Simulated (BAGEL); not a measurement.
**B3LYP/6-31G(d) (density fitting with qzvpp-jkfit, spherical functions) run of C3H6O (propylene oxide)**

Aim: the energy change on altering one bond length of C3H6O (propylene oxide) at B3LYP/6-31G* (density fitting with qzvpp-jkfit, spherical functions), from 2 runs. 

Program for the calculation: BAGEL 1.2.2.

2 further runs of the same task are left out: 1 that didn't finish, 1 set aside as unsound or not needed. Runs told in other sessions of the task aren't counted.

**Measured values to compare with.**

NIST CCCBDB quotes, for the gas: dipole moment 2.01 D.

How close the calculation comes is told below.

### Step 1. Starting point

C3H6O has 10 atoms, charge 0, and is taken as a singlet. As SMILES, `CC1CO1`. Geometry: relaxed at PBE0-D4/def2-TZVP.

Bond lengths: C1–C2 1.495 Å, C2–C3 1.459 Å, C2–O4 1.420 Å, C3–O4 1.418 Å, C1–H5 1.091 Å, C1–H6 1.093 Å, C1–H7 1.093 Å, C2–H8 1.090 Å, C3–H9 1.088 Å, C3–H10 1.087 Å. Some angles: C1–C2–C3 122.2°, C1–C2–O4 116.7°, C3–C2–O4 59.0°, C2–C3–O4 59.1°, C2–O4–C3 61.9°, C1–C2–H8 115.7°, C3–C2–H8 117.1°, O4–C2–H8 113.3°, C2–C1–H5 110.5°, C2–C1–H6 110.6°.

### Step 2. A single-point energy at B3LYP/6-31G(d) (density fitting with qzvpp-jkfit, spherical functions)

File job.json:

```json
{ "bagel": [

{
  "title": "molecule",
  "basis": "6-31gs.json",
  "df_basis": "qzvpp-jkfit",
  "angstrom": true,
  "geometry": [
    { "atom": "C", "xyz": [    0.210800,    0.403200,   -1.162600 ] },
    { "atom": "C", "xyz": [    0.448800,   -0.233800,    0.169000 ] },
    { "atom": "C", "xyz": [   -0.546800,   -0.202400,    1.234900 ] },
    { "atom": "O", "xyz": [   -0.330600,   -1.380700,    0.475800 ] },
    { "atom": "H", "xyz": [   -0.858600,    0.462700,   -1.372600 ] },
    { "atom": "H", "xyz": [    0.629100,    1.412900,   -1.185300 ] },
    { "atom": "H", "xyz": [    0.685000,   -0.176600,   -1.958300 ] },
    { "atom": "H", "xyz": [    1.492600,   -0.328400,    0.468200 ] },
    { "atom": "H", "xyz": [   -1.496300,    0.297800,    1.056000 ] },
    { "atom": "H", "xyz": [   -0.234000,   -0.254600,    2.274900 ] }
  ]
},
{
  "title": "ks",
  "xc_func": "b3lyp"
},
{
  "title": "print",
  "file": "orbitals.molden",
  "orbitals": true
}

]}
```

The basis set 6-31G* is read from a file made from the Basis Set Exchange's data (not shown).

On the command line:

```bash
$ BAGEL_NUM_THREADS=1 BAGEL job.json > job.out
```

Standard output:

```text
* using 1 threads per process

  ===============================================================
  ===============================================================

  *** Geometry ***

  { "atom" : "C", "xyz" : [      0.398354,      0.761938,     -2.196996 ] },
  { "atom" : "C", "xyz" : [      0.848109,     -0.441818,      0.319364 ] },
  { "atom" : "C", "xyz" : [     -1.033302,     -0.382481,      2.333623 ] },
  { "atom" : "O", "xyz" : [     -0.624743,     -2.609145,      0.899132 ] },
  { "atom" : "H", "xyz" : [     -1.622519,      0.874376,     -2.593838 ] },
  { "atom" : "H", "xyz" : [      1.188827,      2.669994,     -2.239892 ] },
  { "atom" : "H", "xyz" : [      1.294462,     -0.333726,     -3.700651 ] },
  { "atom" : "H", "xyz" : [      2.820605,     -0.620586,      0.884770 ] },
  { "atom" : "H", "xyz" : [     -2.827597,      0.562760,      1.995551 ] },
  { "atom" : "H", "xyz" : [     -0.442196,     -0.481124,      4.298938 ] },

  Number of auxiliary basis functions:      410

  Since a DF basis is specified, we compute 2- and 3-index integrals:
    o Being stored without compression. Storage requirement is 0.015 GB

  Number of basis functions:       68
  Number of electrons      :       32

    * METHOD: MOLECULE                             0.30

  *** Kohn-Sham DFT ***

    * Removing 19971 points whose weight is below 1.00e-10
    * Grid points: 129089

  === Nuclear Repulsion ===
   125.3914820886

       - DIIS with orbital gradients will be used.

  === KS iteration (b3lyp / 6-31gs.json) ===
      0       -158.10751826          0.17871005           1.05
      1       -135.86864393          0.17924539           0.61
      2       -151.79116597          0.22364752           0.58
      3       -176.12216851          0.13929034           0.43
      4       -187.62692013          0.10846687           0.42
      5       -189.51667366          0.10271894           0.41
      6       -187.06507964          0.11584094           0.45
      7       -166.10832084          0.19249488           0.41
      8       -193.01068794          0.01814904           0.42
      9       -193.01347473          0.01800931           0.42
     10       -193.09970517          0.00402072           0.42
     11       -193.10381753          0.00145695           0.42
     12       -193.10441611          0.00041676           0.41
     13       -193.10447196          0.00008818           0.42
     14       -193.10447451          0.00002232           0.42
     15       -193.10447465          0.00000965           0.41
     16       -193.10447467          0.00000119           0.41
     17       -193.10447467          0.00000069           0.41
     18       -193.10447467          0.00000036           0.41
     19       -193.10447467          0.00000010           0.42
     20       -193.10447467          0.00000004           0.43
     21       -193.10447467          0.00000001           0.41
     22       -193.10447467          0.00000000           0.41
    * SCF iteration converged.

    * Permanent dipole moment:
           (   -0.188081,    -0.733469,    -0.041760) a.u.

    * METHOD: KS                                  11.68

    * METHOD: PRINT                                0.01

  ===============================================================
```

Run time: 13 s. Hardware: 1 thread of Intel Xeon Platinum 8259CL at 2.50GHz (Skylake/Cascade Lake), shared host; peak memory 0.41 GiB.

### Step 3. The distorted shape at the same level

File job.json:

```json
{ "bagel" : [

{
  "title" : "molecule",
  "basis" : "6-31gs.json",
  "df_basis" : "qzvpp-jkfit",
  "angstrom" : true,
  "geometry" : [
    { "atom" : "C", "xyz" : [      -0.624233,       0.478879,      -1.401958 ] },
    { "atom" : "C", "xyz" : [      -0.386233,      -0.158121,      -0.070358 ] },
    { "atom" : "C", "xyz" : [      -1.381833,      -0.126721,       0.995542 ] },
    { "atom" : "O", "xyz" : [      -1.165633,      -1.305021,       0.236442 ] },
    { "atom" : "H", "xyz" : [      -1.693633,       0.538379,      -1.611958 ] },
    { "atom" : "H", "xyz" : [      -0.205933,       1.488579,      -1.424658 ] },
    { "atom" : "H", "xyz" : [      -0.150033,      -0.100921,      -2.197658 ] },
    { "atom" : "H", "xyz" : [       1.492600,      -0.328400,       0.468200 ] },
    { "atom" : "H", "xyz" : [      -2.331333,       0.373479,       0.816642 ] },
    { "atom" : "H", "xyz" : [      -1.069033,      -0.178921,       2.035542 ] }
  ]
},

{
  "title" : "ks",
  "xc_func" : "b3lyp"
},

{
  "title" : "print",
  "file" : "orbitals.molden",
  "orbitals" : true
}

]}
```

The basis set 6-31G* is read from a file made from the Basis Set Exchange's data (not shown).

On the command line:

```bash
$ BAGEL_NUM_THREADS=1 BAGEL job.json > job.out
```

Standard output:

```text
* using 1 threads per process

  ===============================================================
  ===============================================================

  *** Geometry ***

  { "atom" : "C", "xyz" : [     -1.179629,      0.904950,     -2.649317 ] },
  { "atom" : "C", "xyz" : [     -0.729875,     -0.298805,     -0.132957 ] },
  { "atom" : "C", "xyz" : [     -2.611286,     -0.239468,      1.881302 ] },
  { "atom" : "O", "xyz" : [     -2.202727,     -2.466132,      0.446811 ] },
  { "atom" : "H", "xyz" : [     -3.200503,      1.017389,     -3.046159 ] },
  { "atom" : "H", "xyz" : [     -0.389157,      2.813007,     -2.692213 ] },
  { "atom" : "H", "xyz" : [     -0.283521,     -0.190713,     -4.152972 ] },
  { "atom" : "H", "xyz" : [      2.820605,     -0.620586,      0.884770 ] },
  { "atom" : "H", "xyz" : [     -4.405581,      0.705773,      1.543230 ] },
  { "atom" : "H", "xyz" : [     -2.020180,     -0.338112,      3.846617 ] },

  Number of auxiliary basis functions:      410

  Since a DF basis is specified, we compute 2- and 3-index integrals:
    o Being stored without compression. Storage requirement is 0.015 GB

  Number of basis functions:       68
  Number of electrons      :       32

    * METHOD: MOLECULE                             0.32

  *** Kohn-Sham DFT ***

    * Removing 19063 points whose weight is below 1.00e-10
    * Grid points: 129997

  === Nuclear Repulsion ===
   122.6599001131

       - DIIS with orbital gradients will be used.

  === KS iteration (b3lyp / 6-31gs.json) ===
      0       -157.39898173          0.17581434           0.87
      1       -136.29756477          0.18242203           0.43
      2       -150.10255079          0.21186917           0.42
      3       -178.32959782          0.12803572           0.43
      4       -190.55643667          0.07753785           0.45
      5       -192.29909336          0.04650244           0.44
      6       -192.65364463          0.02932909           0.42
      7       -192.90657565          0.01485266           0.42
      8       -192.95375150          0.00962847           0.42
      9       -192.98412438          0.00254716           0.42
     10       -192.98581320          0.00090813           0.42
     11       -192.98615944          0.00008169           0.41
     12       -192.98615921          0.00009060           0.41
     13       -192.98616181          0.00001167           0.42
     14       -192.98616184          0.00000925           0.41
     15       -192.98616188          0.00000115           0.41
     16       -192.98616188          0.00000029           0.43
     17       -192.98616188          0.00000019           0.42
     18       -192.98616188          0.00000004           0.41
     19       -192.98616188          0.00000004           0.41
     20       -192.98616188          0.00000000           0.42
    * SCF iteration converged.

    * Permanent dipole moment:
           (    0.420090,    -0.734015,     0.111613) a.u.

    * METHOD: KS                                  10.31

    * METHOD: PRINT                                0.01

  ===============================================================
```

Run time: 11 s. Hardware: 1 thread of Intel Xeon Platinum 8259CL at 2.50GHz (Skylake/Cascade Lake), shared host; peak memory 0.42 GiB.

### Step 4. Summary of results

At B3LYP/6-31G* (density fitting with qzvpp-jkfit, spherical functions):

| quantity | value |
| --- | --- |
| first shape: total energy | -193.10447 Eh |
| first shape: dipole moment | 1.93 D |
| first shape: HOMO energy | -7.14 eV |
| first shape: LUMO energy | 2.91 eV |
| first shape: HOMO–LUMO gap | 10.05 eV |
| distorted shape: total energy | -192.98616 Eh |
| distorted shape: dipole moment | 2.17 D |
| distorted shape: HOMO energy | -6.92 eV |
| distorted shape: LUMO energy | -1.54 eV |
| distorted shape: HOMO–LUMO gap | 5.38 eV |
| energy change with the C2–H8 bond stretched from 1.090 to 1.962 Å | 3.219 eV |

With the C2–H8 bond stretched from 1.090 to 1.962 Å the energy rises by 3.22 eV (311 kJ/mol). The first shape isn't relaxed at this level, so the change isn't measured from a minimum. A restricted reference can't describe the breaking bond well at this length. The measured dipole moment is 2.01 D (NIST CCCBDB); the computed value is 0.08 D (4 %) too low.
